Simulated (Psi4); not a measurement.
# EOM-CC2/def2-TZVPD (sweep point 5) run of H2S (hydrogen sulfide)

We compute the vertical excitations of H2S (hydrogen sulfide). 

The calculation is run with Psi4 1.11.

1 further run of the same task is left out (set aside as unsound or not needed).

**1. The structure to begin with**

H2S has 3 atoms, charge 0, and is taken as a singlet. SMILES: `S`. The coordinates come from a PBE0-D4/def2-TZVP relaxation.

Bond lengths: S1–H2 1.341 Å, S1–H3 1.341 Å. Angles: H2–S1–H3 92.3°.

**2. The excited states at EOM-CC2/def2-TZVPD (sweep point 5)**

input.in reads:

```
memory 1600 mb

molecule system {
  S      0.495500    -0.280600     0.243900
  H      0.097900     0.997700     0.162400
  H     -0.593400    -0.717100    -0.406300
  symmetry c1
}

set {
  reference rhf
  puream true
  scf_type pk
  num_frozen_docc 5
  roots_per_irrep [8]
}

energy("eom-cc2/def2-TZVPD")
```

Run with:

```sh
psi4 -i input.in -o input.out -n 1
```

Q: Predict the results. Wanted: ground-state or mean-field energy; HOMO energy; LUMO energy; HOMO–LUMO gap; T1 diagnostic.

Answer, from the run:

Level: EOM-CC2/def2-TZVPD (sweep point 5), 5 core orbitals frozen.

| quantity | value |
| --- | --- |
| ground-state or mean-field energy | -398.89220 Eh |
| HOMO energy (Hartree–Fock orbitals) | -10.48 eV |
| LUMO energy (Hartree–Fock orbitals) | 1.81 eV |
| HOMO–LUMO gap (Hartree–Fock orbitals) | 12.28 eV |
| T1 diagnostic | 0.010 |

**Sources of the measured values.**

For the gas, Raman spectroscopy puts the symmetric stretch ν₁ at 2602 cm⁻¹ at room temperature, in a natural fluid inclusion that also holds CH₄, CO₂ and N₂ [3]. Infrared absorption of H₂S diluted in SF₆ has its characteristic peak at 2625 cm⁻¹ [2]. The first is assigned to ν₁ but lies roughly 10 cm⁻¹ below the value of the isolated molecule, as expected for a dense gas mixture. The second is a maximum within the rotational structure, not a band origin, and does not separate the symmetric from the antisymmetric stretch.

In ice at 10 K, H₂S formed from SO₂ and H atoms absorbs at 2559 cm⁻¹ [1]. A small band at 1860 cm⁻¹ in the deuterium experiment is assigned to the D–S stretch of solid D₂S [1]. Both belong to molecules with neighbours, which lower the stretching frequency, so the gas values suit a free-molecule calculation better. Harmonic S–H frequencies should be expected roughly 4% above the measured fundamentals.

Photofragment excitation of jet-cooled H₂S in argon gives a single rovibronic line, 0₀₀–1₁₀ (upper–lower), at 71877.7 cm⁻¹, and a feature dominated by 1₁₀–0₀₀ at 71916.5 cm⁻¹ [4]. The rotationless band origin lies between them. These lines test energy differences between specific levels, not a vertical excitation energy.

Sources

[1] "Chemical pathways of SO2 with hydrogen atoms on interstellar ice analogues" (2024, arXiv:2411.09129)
[2] "Electrochemical and Infrared Absorption Spectroscopy Detection of SF6 Decomposition Products" (2017, doi:10.3390/s17112627)
[3] "Phase transitions in natural C-O-H-N-S fluid inclusions - implications for gas mixtures and the behavior of solid H2S at low temperatures" (2021, doi:10.1038/s41467-021-27269-6)
[4] "Rotational and nuclear-spin level dependent photodissociation dynamics of H2S" (2021, doi:10.1038/s41467-021-24782-6)

Run time: the Psi4 run behind this (3 atoms in its input) took 22 s of wall time on one thread of Intel Xeon Platinum 8488C (Sapphire Rapids). The host was shared, so the time is rough.
